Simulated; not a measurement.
# BO (quartet): correlated methods under varied settings at distance B1–O2 = 1.955 Å

What do other methods and options give for BO (quartet) at this geometry, and how long do they take?

The runs use an electronic-structure code, Gaussian basis; the settings change from run to run.

21 further runs of the same task are left out: 15 that didn't finish, 6 set aside as unsound or not needed.

## 1. The system

The geometry derives from a PBE0/def2-TZVP stationary point (not a proven minimum). One bond is set to the value named and the two fragments are kept rigid.

2 atoms, charge 0, spin multiplicity 4.

Atoms are counted from 1 here; the program's logs count them from 0.

No contacts short enough for the rule that draws bonds.

## 2. MRCISD+Q(5,7)/6-31G

File in.yaml:

```yaml
crystal:
  periodic: [false, false, false]
  atoms:
    - {symbol: B, position_ang: [0.000000, 0.000000, 0.000000]}
    - {symbol: O, position_ang: [0.000000, 0.000000, 1.955000]}
basis:
  gaussian: {orbitals: 6-31G}
magnetization: {spin_polarized: false, initial_magnetization: 3}
correlation: {method: fic_mrcisd_q, electrons: valence, active_space: {window: {electrons: 5, orbitals: 7}, states: [{multiplicity: 4, weights: [1, 1, 1]}], root: 0}}
scf: {lower_state_search: light}
```

Launch:

```
$ dft run in.yaml --threads 1 --pin off --events-out ev --progress --plain --max-ram 2393MiB
```

The log of the run:

```text
Functional definition: HF
  name "HF"
  cite "Fock, Z. Phys. 61, 126 (1930) doi:10.1007/BF01340294"
  parent pbe
  exchange = exact_x
  correlation = 0
336 factors; integrals over basis functions are off by at most 4.7e-8 eV
mean field evaluation 1: about -2700.3994 eV, gradient 8.5e0 eV
mean field evaluation 2: about -2700.4012 eV, gradient 8.5e0 eV
mean field evaluation 4: about -2701.1719 eV, gradient 2.2e0 eV
mean field evaluation 8: about -2701.0916 eV, gradient 2.3e0 eV
mean field evaluation 16: about -2701.3661 eV, gradient 5.0e-5 eV
mean field evaluation 32: about -2701.4789 eV, gradient 1.8e-6 eV
mean field evaluation 64: about -2701.2732 eV, gradient 1.4e0 eV
mean field evaluation 96: about -2701.2304 eV, gradient 4.2e-2 eV
mean field evaluation 128: about -2701.4710 eV, gradient 1.5e0 eV
mean field evaluation 160: about -2701.1763 eV, gradient 2.9e-6 eV
mean field evaluation 192: about -2701.3803 eV, gradient 2.8e0 eV
mean field evaluation 224: about -2701.1075 eV, gradient 2.1e-1 eV
mean field evaluation 256: about -2701.1014 eV, gradient 1.1e-1 eV
mean field evaluation 288: about -2701.0993 eV, gradient 4.3e-2 eV
mean field evaluation 320: about -2701.3653 eV, gradient 1.7e-1 eV
mean field -2701.47887769 eV, -99.2775176268 hartree, gradient 1.4e-6 eV, S^2 3.750000; 18 other end points of the search recorded, 0 dependent functions left out
reference -2701.47887769 eV, -99.2775176268 hartree; 8, 5 occupied and 10, 13 virtual orbitals, 336 factors
state -2702.34660424 eV, -99.3094059893 hartree
state -2702.23062313 eV, -99.3051437622 hartree
state -2701.99791522 eV, -99.2965919043 hartree
contracted CI cycle   1: correlation 0.00000000 eV, 0.0000000000 hartree, residual 1.10e1 eV
contracted CI cycle   2: correlation -2.01542580 eV, -0.0740655321 hartree, residual 3.68e0 eV
contracted CI cycle   3: correlation -2.42035827 eV, -0.0889465257 hartree, residual 2.14e0 eV
contracted CI cycle   4: correlation -2.54013209 eV, -0.0933481324 hartree, residual 1.06e0 eV
contracted CI cycle   5: correlation -2.56696737 eV, -0.0943343109 hartree, residual 5.19e-1 eV
contracted CI cycle   6: correlation -2.57510768 eV, -0.0946334617 hartree, residual 3.12e-1 eV
contracted CI cycle   7: correlation -2.57728165 eV, -0.0947133535 hartree, residual 1.39e-1 eV
contracted CI cycle   8: correlation -2.57769963 eV, -0.0947287142 hartree, residual 5.59e-2 eV
contracted CI cycle   9: correlation -2.57776712 eV, -0.0947311943 hartree, residual 2.47e-2 eV
contracted CI cycle  10: correlation -2.57778199 eV, -0.0947317410 hartree, residual 1.14e-2 eV
contracted CI cycle  11: correlation -2.57778511 eV, -0.0947318555 hartree, residual 4.91e-3 eV
contracted CI cycle  12: correlation -2.57778564 eV, -0.0947318749 hartree, residual 2.06e-3 eV
contracted CI cycle  13: correlation -2.57778573 eV, -0.0947318782 hartree, residual 9.39e-4 eV
contracted CI cycle  14: correlation -2.57778575 eV, -0.0947318790 hartree, residual 4.53e-4 eV
contracted CI cycle  15: correlation -2.57778575 eV, -0.0947318791 hartree, residual 2.04e-4 eV
state -2702.34660424 eV, -99.3094059893 hartree; corrected -2705.38930297 eV, -99.4212231053 hartree
contracted CI cycle   1: correlation 0.00000000 eV, 0.0000000000 hartree, residual 1.10e1 eV
contracted CI cycle   2: correlation -2.02326980 eV, -0.0743537936 hartree, residual 3.61e0 eV
contracted CI cycle   3: correlation -2.40699895 eV, -0.0884555797 hartree, residual 2.03e0 eV
contracted CI cycle   4: correlation -2.51171284 eV, -0.0923037443 hartree, residual 9.86e-1 eV
contracted CI cycle   5: correlation -2.53416292 eV, -0.0931287698 hartree, residual 4.64e-1 eV
contracted CI cycle   6: correlation -2.54035611 eV, -0.0933563652 hartree, residual 2.78e-1 eV
contracted CI cycle   7: correlation -2.54208994 eV, -0.0934200821 hartree, residual 1.23e-1 eV
contracted CI cycle   8: correlation -2.54243296 eV, -0.0934326879 hartree, residual 4.94e-2 eV
contracted CI cycle   9: correlation -2.54248372 eV, -0.0934345535 hartree, residual 2.05e-2 eV
contracted CI cycle  10: correlation -2.54249310 eV, -0.0934348980 hartree, residual 9.10e-3 eV
contracted CI cycle  11: correlation -2.54249507 eV, -0.0934349703 hartree, residual 3.96e-3 eV
contracted CI cycle  12: correlation -2.54249540 eV, -0.0934349826 hartree, residual 1.62e-3 eV
contracted CI cycle  13: correlation -2.54249545 eV, -0.0934349846 hartree, residual 6.61e-4 eV
contracted CI cycle  14: correlation -2.54249546 eV, -0.0934349849 hartree, residual 2.70e-4 eV
state -2702.23062313 eV, -99.3051437622 hartree; corrected -2705.18655202 eV, -99.4137721455 hartree
contracted CI cycle   1: correlation 0.00000000 eV, 0.0000000000 hartree, residual 1.04e1 eV
contracted CI cycle   2: correlation -1.69698347 eV, -0.0623629921 hartree, residual 3.42e0 eV
contracted CI cycle   3: correlation -1.95639273 eV, -0.0718961069 hartree, residual 1.73e0 eV
contracted CI cycle   4: correlation -2.01894963 eV, -0.0741950304 hartree, residual 8.32e-1 eV
contracted CI cycle   5: correlation -2.03066687 eV, -0.0746256312 hartree, residual 2.79e-1 eV
contracted CI cycle   6: correlation -2.03200910 eV, -0.0746749571 hartree, residual 1.04e-1 eV
contracted CI cycle   7: correlation -2.03221032 eV, -0.0746823516 hartree, residual 3.65e-2 eV
contracted CI cycle   8: correlation -2.03223761 eV, -0.0746833547 hartree, residual 1.46e-2 eV
contracted CI cycle   9: correlation -2.03224295 eV, -0.0746835509 hartree, residual 7.38e-3 eV
contracted CI cycle  10: correlation -2.03224445 eV, -0.0746836060 hartree, residual 3.75e-3 eV
contracted CI cycle  11: correlation -2.03224473 eV, -0.0746836164 hartree, residual 1.45e-3 eV
state -2701.99791522 eV, -99.2965919043 hartree; corrected -2704.16840972 eV, -99.3763561059 hartree
state -2702.90957823 eV, -99.3300949020 hartree
state -2702.84535672 eV, -99.3277348051 hartree
state -2700.68558025 eV, -99.2483644837 hartree
contracted CI cycle   1: correlation 0.00000000 eV, 0.0000000000 hartree, residual 1.32e1 eV
contracted CI cycle   2: correlation -2.09643436 eV, -0.0770425418 hartree, residual 2.29e0 eV
contracted CI cycle   3: correlation -2.20758786 eV, -0.0811273573 hartree, residual 7.76e-1 eV
contracted CI cycle   4: correlation -2.22517416 eV, -0.0817736420 hartree, residual 4.53e-1 eV
contracted CI cycle   5: correlation -2.23244358 eV, -0.0820407883 hartree, residual 2.66e-1 eV
contracted CI cycle   6: correlation -2.23428830 eV, -0.0821085807 hartree, residual 1.26e-1 eV
contracted CI cycle   7: correlation -2.23493692 eV, -0.0821324168 hartree, residual 1.02e-1 eV
contracted CI cycle   8: correlation -2.23543945 eV, -0.0821508846 hartree, residual 7.99e-2 eV
contracted CI cycle   9: correlation -2.23561157 eV, -0.0821572099 hartree, residual 4.06e-2 eV
contracted CI cycle  10: correlation -2.23566121 eV, -0.0821590342 hartree, residual 1.87e-2 eV
contracted CI cycle  11: correlation -2.23567047 eV, -0.0821593742 hartree, residual 8.14e-3 eV
contracted CI cycle  12: correlation -2.23567176 eV, -0.0821594219 hartree, residual 2.67e-3 eV
contracted CI cycle  13: correlation -2.23567190 eV, -0.0821594268 hartree, residual 7.98e-4 eV
state -2702.90957823 eV, -99.3300949020 hartree; corrected -2705.26169637 eV, -99.4165336494 hartree
contracted CI cycle   1: correlation 0.00000000 eV, 0.0000000000 hartree, residual 1.32e1 eV
contracted CI cycle   2: correlation -2.05059009 eV, -0.0753577958 hartree, residual 2.23e0 eV
contracted CI cycle   3: correlation -2.14007303 eV, -0.0786462333 hartree, residual 5.70e-1 eV
contracted CI cycle   4: correlation -2.14682260 eV, -0.0788942755 hartree, residual 2.23e-1 eV
contracted CI cycle   5: correlation -2.14839583 eV, -0.0789520903 hartree, residual 1.25e-1 eV
contracted CI cycle   6: correlation -2.14878806 eV, -0.0789665049 hartree, residual 6.21e-2 eV
contracted CI cycle   7: correlation -2.14890322 eV, -0.0789707367 hartree, residual 4.21e-2 eV
contracted CI cycle   8: correlation -2.14900595 eV, -0.0789745119 hartree, residual 4.33e-2 eV
contracted CI cycle   9: correlation -2.14905268 eV, -0.0789762292 hartree, residual 2.17e-2 eV
contracted CI cycle  10: correlation -2.14906180 eV, -0.0789765644 hartree, residual 7.08e-3 eV
contracted CI cycle  11: correlation -2.14906283 eV, -0.0789766025 hartree, residual 3.51e-3 eV
contracted CI cycle  12: correlation -2.14906327 eV, -0.0789766184 hartree, residual 2.76e-3 eV
contracted CI cycle  13: correlation -2.14906351 eV, -0.0789766275 hartree, residual 1.56e-3 eV
contracted CI cycle  14: correlation -2.14906357 eV, -0.0789766295 hartree, residual 6.43e-4 eV
state -2702.84535672 eV, -99.3277348051 hartree; corrected -2705.06979635 eV, -99.4094814538 hartree
contracted CI cycle   1: correlation 0.00000000 eV, 0.0000000000 hartree, residual 1.29e1 eV
contracted CI cycle   2: correlation -1.99054402 eV, -0.0731511434 hartree, residual 2.32e0 eV
contracted CI cycle   3: correlation -2.09712696 eV, -0.0770679944 hartree, residual 7.12e-1 eV
contracted CI cycle   4: correlation -2.11076380 eV, -0.0775691389 hartree, residual 3.68e-1 eV
contracted CI cycle   5: correlation -2.11625308 eV, -0.0777708663 hartree, residual 2.57e-1 eV
contracted CI cycle   6: correlation -2.11847683 eV, -0.0778525877 hartree, residual 1.49e-1 eV
contracted CI cycle   7: correlation -2.11954080 eV, -0.0778916877 hartree, residual 1.52e-1 eV
contracted CI cycle   8: correlation -2.12090779 eV, -0.0779419236 hartree, residual 1.55e-1 eV
contracted CI cycle   9: correlation -2.12159135 eV, -0.0779670439 hartree, residual 8.38e-2 eV
contracted CI cycle  10: correlation -2.12177018 eV, -0.0779736159 hartree, residual 3.24e-2 eV
contracted CI cycle  11: correlation -2.12179874 eV, -0.0779746654 hartree, residual 1.58e-2 eV
contracted CI cycle  12: correlation -2.12180386 eV, -0.0779748535 hartree, residual 6.34e-3 eV
contracted CI cycle  13: correlation -2.12180475 eV, -0.0779748864 hartree, residual 3.12e-3 eV
contracted CI cycle  14: correlation -2.12180507 eV, -0.0779748980 hartree, residual 2.43e-3 eV
contracted CI cycle  15: correlation -2.12180525 eV, -0.0779749048 hartree, residual 1.45e-3 eV
state -2700.68558025 eV, -99.2483644837 hartree; corrected -2702.91504455 eV, -99.3302957854 hartree
state -2702.34660424 eV, -99.3094059893 hartree; corrected -2705.38930297 eV, -99.4212231053 hartree
state -2702.23062313 eV, -99.3051437622 hartree; corrected -2705.18655202 eV, -99.4137721455 hartree
state -2701.99791522 eV, -99.2965919043 hartree; corrected -2704.16840972 eV, -99.3763561059 hartree
state -2702.99187032 eV, -99.3331190806 hartree
state -2702.90804864 eV, -99.3300386907 hartree
state -2700.10661541 eV, -99.2270879182 hartree
contracted CI cycle   1: correlation 0.00000000 eV, 0.0000000000 hartree, residual 1.29e1 eV
contracted CI cycle   2: correlation -2.02310980 eV, -0.0743479139 hartree, residual 2.32e0 eV
contracted CI cycle   3: correlation -2.13808824 eV, -0.0785732936 hartree, residual 8.12e-1 eV
contracted CI cycle   4: correlation -2.15695783 eV, -0.0792667383 hartree, residual 4.79e-1 eV
contracted CI cycle   5: correlation -2.16415776 eV, -0.0795313309 hartree, residual 2.62e-1 eV
contracted CI cycle   6: correlation -2.16574658 eV, -0.0795897188 hartree, residual 1.21e-1 eV
contracted CI cycle   7: correlation -2.16624884 eV, -0.0796081766 hartree, residual 8.18e-2 eV
contracted CI cycle   8: correlation -2.16662465 eV, -0.0796219872 hartree, residual 7.15e-2 eV
contracted CI cycle   9: correlation -2.16676318 eV, -0.0796270780 hartree, residual 3.85e-2 eV
contracted CI cycle  10: correlation -2.16680053 eV, -0.0796284509 hartree, residual 1.64e-2 eV
contracted CI cycle  11: correlation -2.16680660 eV, -0.0796286737 hartree, residual 6.26e-3 eV
contracted CI cycle  12: correlation -2.16680732 eV, -0.0796287003 hartree, residual 2.18e-3 eV
contracted CI cycle  13: correlation -2.16680741 eV, -0.0796287036 hartree, residual 7.87e-4 eV
state -2702.99187032 eV, -99.3331190806 hartree; corrected -2705.27077617 eV, -99.4168673258 hartree
contracted CI cycle   1: correlation 0.00000000 eV, 0.0000000000 hartree, residual 1.29e1 eV
contracted CI cycle   2: correlation -1.99356828 eV, -0.0732622830 hartree, residual 2.27e0 eV
contracted CI cycle   3: correlation -2.08722252 eV, -0.0767040127 hartree, residual 6.22e-1 eV
contracted CI cycle   4: correlation -2.09523255 eV, -0.0769983760 hartree, residual 2.57e-1 eV
contracted CI cycle   5: correlation -2.09716578 eV, -0.0770694210 hartree, residual 1.37e-1 eV
contracted CI cycle   6: correlation -2.09757916 eV, -0.0770846125 hartree, residual 6.37e-2 eV
contracted CI cycle   7: correlation -2.09767781 eV, -0.0770882376 hartree, residual 3.07e-2 eV
contracted CI cycle   8: correlation -2.09773476 eV, -0.0770903305 hartree, residual 3.51e-2 eV
contracted CI cycle   9: correlation -2.09777016 eV, -0.0770916314 hartree, residual 2.25e-2 eV
contracted CI cycle  10: correlation -2.09778035 eV, -0.0770920058 hartree, residual 7.78e-3 eV
contracted CI cycle  11: correlation -2.09778153 eV, -0.0770920493 hartree, residual 3.29e-3 eV
contracted CI cycle  12: correlation -2.09778179 eV, -0.0770920588 hartree, residual 1.81e-3 eV
contracted CI cycle  13: correlation -2.09778188 eV, -0.0770920623 hartree, residual 1.05e-3 eV
state -2702.90804864 eV, -99.3300386907 hartree; corrected -2705.08041871 eV, -99.4098718181 hartree
contracted CI cycle   1: correlation 0.00000000 eV, 0.0000000000 hartree, residual 1.27e1 eV
contracted CI cycle   2: correlation -1.96306014 eV, -0.0721411296 hartree, residual 2.21e0 eV
contracted CI cycle   3: correlation -2.06075260 eV, -0.0757312611 hartree, residual 6.24e-1 eV
contracted CI cycle   4: correlation -2.06949970 eV, -0.0760527114 hartree, residual 2.85e-1 eV
contracted CI cycle   5: correlation -2.07222807 eV, -0.0761529769 hartree, residual 1.83e-1 eV
contracted CI cycle   6: correlation -2.07365533 eV, -0.0762054277 hartree, residual 1.55e-1 eV
contracted CI cycle   7: correlation -2.07461254 eV, -0.0762406045 hartree, residual 1.28e-1 eV
contracted CI cycle   8: correlation -2.07534725 eV, -0.0762676048 hartree, residual 1.03e-1 eV
contracted CI cycle   9: correlation -2.07574329 eV, -0.0762821590 hartree, residual 7.78e-2 eV
contracted CI cycle  10: correlation -2.07593447 eV, -0.0762891847 hartree, residual 4.99e-2 eV
contracted CI cycle  11: correlation -2.07604993 eV, -0.0762934277 hartree, residual 4.76e-2 eV
contracted CI cycle  12: correlation -2.07613472 eV, -0.0762965436 hartree, residual 3.55e-2 eV
contracted CI cycle  13: correlation -2.07616496 eV, -0.0762976550 hartree, residual 1.42e-2 eV
contracted CI cycle  14: correlation -2.07616921 eV, -0.0762978113 hartree, residual 5.64e-3 eV
contracted CI cycle  15: correlation -2.07616992 eV, -0.0762978374 hartree, residual 2.69e-3 eV
contracted CI cycle  16: correlation -2.07617016 eV, -0.0762978460 hartree, residual 1.90e-3 eV
contracted CI cycle  17: correlation -2.07617026 eV, -0.0762978498 hartree, residual 1.13e-3 eV
state -2700.10661541 eV, -99.2270879182 hartree; corrected -2702.27199149 eV, -99.3066640215 hartree
state -2702.34660424 eV, -99.3094059893 hartree; corrected -2705.38930297 eV, -99.4212231053 hartree
state -2702.23062313 eV, -99.3051437622 hartree; corrected -2705.18655202 eV, -99.4137721455 hartree
state -2701.99791522 eV, -99.2965919043 hartree; corrected -2704.16840972 eV, -99.3763561059 hartree
the orbitals are reached from a further start. From the first start the search ends at -2702.14655552 eV, -99.3020543347 hartree
Total energy: -2705.38930297 eV, -99.4212231053 hartree
```

Wall time 8.5 s (1 thread of Arm Neoverse V2, shared host).

From the report: 62 determinants; active occupations (of the averaged states) 1.33, 1.32, 1.32, 1.00, 0.01, 0.01, 0.01.

## 3. CASSCF(5,7)/6-31G

File in.yaml:

```yaml
crystal:
  periodic: [false, false, false]
  atoms:
    - {symbol: B, position_ang: [0.000000, 0.000000, 0.000000]}
    - {symbol: O, position_ang: [0.000000, 0.000000, 1.955000]}
basis:
  gaussian: {orbitals: 6-31G}
magnetization: {spin_polarized: false, initial_magnetization: 3}
correlation: {active_space: {window: {electrons: 5, orbitals: 7}}}
scf: {lower_state_search: off}
output: {forces: true}
```

Launched as before.

The log of the run:

```text
Functional definition: HF
  name "HF"
  cite "Fock, Z. Phys. 61, 126 (1930) doi:10.1007/BF01340294"
  parent pbe
  exchange = exact_x
  correlation = 0
these checks for a lower state are left out or cut short: stability, starts, cluster_reference, orbital_swaps, neighbouring_geometries, increment
201 factors; integrals over basis functions are off by at most 1.8e-4 eV
mean field evaluation 1: about -2700.3994 eV, gradient 8.5e0 eV
mean field evaluation 2: about -2700.4011 eV, gradient 8.5e0 eV
mean field evaluation 4: about -2701.1718 eV, gradient 2.2e0 eV
mean field evaluation 8: about -2701.0915 eV, gradient 2.3e0 eV
mean field evaluation 16: about -2701.3659 eV, gradient 5.0e-5 eV
mean field -2701.36593459 eV, -99.2733670444 hartree, gradient 1.3e-6 eV, S^2 3.750000; 0 other end points of the search recorded, 0 dependent functions left out
reference -2701.36593459 eV, -99.2733670444 hartree; 8, 5 occupied and 10, 13 virtual orbitals, 201 factors
state -2703.02651951 eV, -99.3343924148 hartree
the calculation of the forces begins
Total energy: -2703.02651951 eV, -99.3343924148 hartree
Atom 0 at     0.000000     0.000000     0.000000 Å, force     0.000000     0.000000     1.523606 eV/Å
Atom 1 at     0.000000     0.000000     1.955000 Å, force    -0.000000    -0.000000    -1.523606 eV/Å
Dipole moment:    -0.000000    -0.000000    -0.248998 e Å
Checks for a lower state left out: stability, starts, cluster_reference, orbital_swaps, neighbouring_geometries, increment
```

Run time: 0.3 s. Hardware: 1 thread of Arm Neoverse V2, shared host.

From the report: 245 determinants; active occupations 1.89, 1.00, 1.00, 0.99, 0.09, 0.03, 0.00.

[end of part 1 of 2]
